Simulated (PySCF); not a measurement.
B3LYP has the VWN-RPA correlation part, as in Gaussian. 

Method: B3LYP-D3(BJ)/def2-TZVP // B3LYP-D3(BJ)/def2-SVP in PySCF 2.14.0.

```python
import json, numpy as np
from pyscf import gto, dft
from fastk import lowrank_exchange
atoms = """
S      0.062791     0.622399    -0.000001
H      0.936928    -0.408890    -0.000003
H     -0.999721    -0.213509     0.000004
"""
def scf(charge, spin, dm0=None):
    mol = gto.M(atom=atoms, basis='def2-tzvp', ecp={}, charge=charge, spin=spin, verbose=4, max_memory=10080)
    mf = dft.KS(mol, xc='b3lyp').density_fit(auxbasis="def2-universal-jkfit")
    mf.disp = 'd3bj'
    mf.grids.level = 3
    mf.conv_tol = 1e-8
    mf.max_cycle = 60
    mf.kernel(dm0)
    if not mf.converged:
        mf = mf.newton().run(mf.mo_coeff, mf.mo_occ).undo_soscf()
    return mf
mf = scf(0, 0)
lowrank_exchange(mf)  # same exchange matrices as the stock routine, built faster for response steps
e, occ = np.ravel(mf.mo_energy), np.ravel(mf.mo_occ)
ev = 27.211386245988
occupied, empty = np.sort(e[occ > 0]) * ev, np.sort(e[occ == 0]) * ev
print("highest occupied levels (eV):", np.round(occupied[-6:], 3))
print("lowest empty levels (eV):", np.round(empty[:6], 3))
res = dict(converged=bool(mf.converged), energy=mf.e_tot, dispersion=float(mf.get_dispersion()) if mf.do_disp() else 0.0, nlc=bool(mf.do_nlc()), nao=mf.mol.nao, cycles=mf.cycles,
           occupied=occupied[-8:].tolist(), empty=empty[:8].tolist(), dipole=mf.dip_moment().tolist(), s2=float(mf.spin_square()[0]),
           mulliken=mf.mulliken_pop(verbose=3)[1].tolist(), meta_lowdin=mf.mulliken_meta(verbose=3)[1].tolist())
mf.grids = dft.gen_grid.Grids(mf.mol).set(level=1).build()  # coarser grid for the response steps
dm = mf.make_rdm1()
res["vertical"] = []
for charge, spin in [(1, 1)]:
    ion = scf(charge, spin, np.array([dm / 2, dm / 2]) if dm.ndim == 2 else dm.sum(0))
    res["vertical"].append(dict(charge=charge, spin=spin, energy=ion.e_tot, converged=bool(ion.converged), s2=float(ion.spin_square()[0]), homo=float(np.ravel(ion.mo_energy)[np.ravel(ion.mo_occ) > 0].max() * ev)))
json.dump(res, open("result.json", "w"))
```

Output (fastk is a local helper that only speeds up exchange builds; the second block of atomic charges is the meta-Löwdin one):

```
nuclear repulsion = 12.7975588742032
number of shells = 21
number of NR pGTOs = 79
number of NR cGTOs = 49
basis = def2-tzvp
ecp = {}

******** <class 'pyscf.df.df_jk.DFRKS'> ********
method = DFRKS
initial guess = minao
damping factor = 0
level_shift factor = 0
DIIS = <class 'pyscf.scf.diis.CDIIS'>
diis_start_cycle = 1
diis_space = 8
diis_damp = 0
SCF conv_tol = 1e-08
SCF conv_tol_grad = None
SCF max_cycles = 60
direct_scf = False
XC library pyscf.dft.libxc version 7.1.2
    S. Lehtola, C. Steigemann, M. J. T. Oliveira, and M. A. L. Marques,  SoftwareX 7, 1–5 (2018)
XC functionals = b3lyp
    P. J. Stephens, F. J. Devlin, C. F. Chabalowski, and M. J. Frisch,  J. Phys. Chem. 98, 11623 (1994)
radial grids:
    Treutler-Ahlrichs [JCP 102, 346 (1995); DOI:10.1063/1.469408] (M4) radial grids

becke partition: Becke, JCP 88, 2547 (1988); DOI:10.1063/1.454033
grids dens level: 3
symmetrized grids: False
small_rho_cutoff = 0
Initial guess from minao.
tot grids = 38496
******** <class 'pyscf.df.df.DF'> ********
auxbasis = def2-universal-jkfit
Calc dispersion correction with DFTD3.
Parameters: xc=b3lyp, version=d3bj, atm=False
init E= -399.33119146885
  HOMO = -0.293951449448137  LUMO = -0.0245338179503077  gap/eV = 7.33123
cycle= 1 E= -399.416176356422  delta_E= -0.085  |g|= 0.171  |ddm|= 1.06
  HOMO = -0.231725491711533  LUMO = 0.019869598565543  gap/eV = 6.84625
cycle= 2 E= -399.417027125032  delta_E= -0.000851  |g|= 0.184  |ddm|= 0.388
  HOMO = -0.263746079833279  LUMO = 0.00778896810171621  gap/eV = 7.38885
cycle= 3 E= -399.426670532355  delta_E= -0.00964  |g|= 0.0145  |ddm|= 0.187
  HOMO = -0.265478889854784  LUMO = 0.00809056982274902  gap/eV = 7.44420
cycle= 4 E= -399.426687980685  delta_E= -1.74e-05  |g|= 0.00123  |ddm|= 0.00644
  HOMO = -0.265328966689101  LUMO = 0.00830543795682862  gap/eV = 7.44597
cycle= 5 E= -399.426688320352  delta_E= -3.4e-07  |g|= 0.000743  |ddm|= 0.00155
  HOMO = -0.265428769030756  LUMO = 0.00825401678737688  gap/eV = 7.44729
cycle= 6 E= -399.426688472426  delta_E= -1.52e-07  |g|= 7.01e-05  |ddm|= 0.00058
  HOMO = -0.265432462786041  LUMO = 0.00824385533988338  gap/eV = 7.44711
cycle= 7 E= -399.426688473894  delta_E= -1.47e-09  |g|= 3.77e-06  |ddm|= 5.56e-05
  HOMO = -0.265431357407952  LUMO = 0.00824503471827823  gap/eV = 7.44711
Extra cycle  E= -399.426688473898  delta_E= -4.32e-12  |g|= 2.39e-06  |ddm|= 5.65e-06
converged SCF energy = -399.426688473898
highest occupied levels (eV): [-160.595 -160.431  -20.225  -12.131  -10.098   -7.223]
lowest empty levels (eV): [0.224 0.393 4.809 5.799 7.71  7.725]
Calc dispersion correction with DFTD3.
Parameters: xc=b3lyp, version=d3bj, atm=False
Dipole moment(X, Y, Z, Debye): -0.11140, -1.10426,  0.00000
 ** Mulliken atomic charges  **
charge of    0S =     -0.29798
charge of    1H =      0.14899
charge of    2H =      0.14899
 ** Mulliken atomic charges  **
charge of    0S =     -0.20205
charge of    1H =      0.10102
charge of    2H =      0.10102
tot grids = 11264

nuclear repulsion = 12.7975588742032
number of shells = 21
number of NR pGTOs = 79
number of NR cGTOs = 49
basis = def2-tzvp
ecp = {}

******** <class 'pyscf.df.df_jk.DFUKS'> ********
method = DFUKS
initial guess = minao
damping factor = 0
level_shift factor = 0
DIIS = <class 'pyscf.scf.diis.CDIIS'>
diis_start_cycle = 1
diis_space = 8
diis_damp = 0
SCF conv_tol = 1e-08
SCF conv_tol_grad = None
SCF max_cycles = 60
direct_scf = False
number electrons alpha = 9  beta = 8
XC library pyscf.dft.libxc version 7.1.2
    S. Lehtola, C. Steigemann, M. J. T. Oliveira, and M. A. L. Marques,  SoftwareX 7, 1–5 (2018)
XC functionals = b3lyp
    P. J. Stephens, F. J. Devlin, C. F. Chabalowski, and M. J. Frisch,  J. Phys. Chem. 98, 11623 (1994)
radial grids:
    Treutler-Ahlrichs [JCP 102, 346 (1995); DOI:10.1063/1.469408] (M4) radial grids

becke partition: Becke, JCP 88, 2547 (1988); DOI:10.1063/1.454033
grids dens level: 3
symmetrized grids: False
small_rho_cutoff = 0
tot grids = 38496
******** <class 'pyscf.df.df.DF'> ********
auxbasis = def2-universal-jkfit
Calc dispersion correction with DFTD3.
Parameters: xc=b3lyp, version=d3bj, atm=False
init E= -399.426688473898
  alpha nocc = 9  HOMO = -0.265431785000835  LUMO = 0.00824470844169386
  beta  nocc = 8  HOMO = -0.37109214421768  LUMO = -0.265431785000832

WARN: HOMO -0.265431785000835 >= LUMO -0.265431785000832

cycle= 1 E= -399.001971890471  delta_E= 0.425  |g|= 0.24  |ddm|= 0.534
  alpha nocc = 9  HOMO = -0.730172537381961  LUMO = -0.329828471729076
  beta  nocc = 8  HOMO = -0.765524513166334  LUMO = -0.587545589975544
  HOMO = -0.730172537382  LUMO = -0.587545589976  gap/eV = 3.88108
cycle= 2 E= -399.026076421807  delta_E= -0.0241  |g|= 0.207  |ddm|= 0.53
  alpha nocc = 9  HOMO = -0.661437121724784  LUMO = -0.288196404313304
  beta  nocc = 8  HOMO = -0.702253635140991  LUMO = -0.513209631615943
  HOMO = -0.661437121725  LUMO = -0.513209631616  gap/eV = 4.03348
cycle= 3 E= -399.044372590107  delta_E= -0.0183  |g|= 0.0182  |ddm|= 0.194
  alpha nocc = 9  HOMO = -0.653110432491108  LUMO = -0.280959861857959
  beta  nocc = 8  HOMO = -0.694156240531267  LUMO = -0.499891191277943
  HOMO = -0.653110432491  LUMO = -0.499891191278  gap/eV = 4.16931
cycle= 4 E= -399.044544497255  delta_E= -0.000172  |g|= 0.00617  |ddm|= 0.0211
  alpha nocc = 9  HOMO = -0.653491296243001  LUMO = -0.280632815112799
  beta  nocc = 8  HOMO = -0.693349950427265  LUMO = -0.498712554795414
  HOMO = -0.653491296243  LUMO = -0.498712554795  gap/eV = 4.21174
cycle= 5 E= -399.044566709387  delta_E= -2.22e-05  |g|= 0.00191  |ddm|= 0.00559
  alpha nocc = 9  HOMO = -0.653971564120834  LUMO = -0.280908050381047
  beta  nocc = 8  HOMO = -0.693829655995099  LUMO = -0.498711575238531
  HOMO = -0.653971564121  LUMO = -0.498711575239  gap/eV = 4.22484
cycle= 6 E= -399.044569423756  delta_E= -2.71e-06  |g|= 0.000316  |ddm|= 0.00196
  alpha nocc = 9  HOMO = -0.654035268032874  LUMO = -0.280959536387385
  beta  nocc = 8  HOMO = -0.693870379484682  LUMO = -0.498677685304774
  HOMO = -0.654035268033  LUMO = -0.498677685305  gap/eV = 4.22750
cycle= 7 E= -399.044569543551  delta_E= -1.2e-07  |g|= 7.05e-05  |ddm|= 0.000451
  alpha nocc = 9  HOMO = -0.654038701766027  LUMO = -0.280957988445572
  beta  nocc = 8  HOMO = -0.693877748621194  LUMO = -0.498679696116419
  HOMO = -0.654038701766  LUMO = -0.498679696116  gap/eV = 4.22753
cycle= 8 E= -399.044569551817  delta_E= -8.27e-09  |g|= 1.76e-05  |ddm|= 0.000129
  alpha nocc = 9  HOMO = -0.65403489410421  LUMO = -0.280956860061682
  beta  nocc = 8  HOMO = -0.693874577295819  LUMO = -0.498676939092135
  HOMO = -0.654034894104  LUMO = -0.498676939092  gap/eV = 4.22751
Extra cycle  E= -399.044569552244  delta_E= -4.26e-10  |g|= 1.09e-05  |ddm|= 2.83e-05
converged SCF energy = -399.044569552244  <S^2> = 0.75469834  2S+1 = 2.0046928
```

Cost: roughly 9 core-seconds.
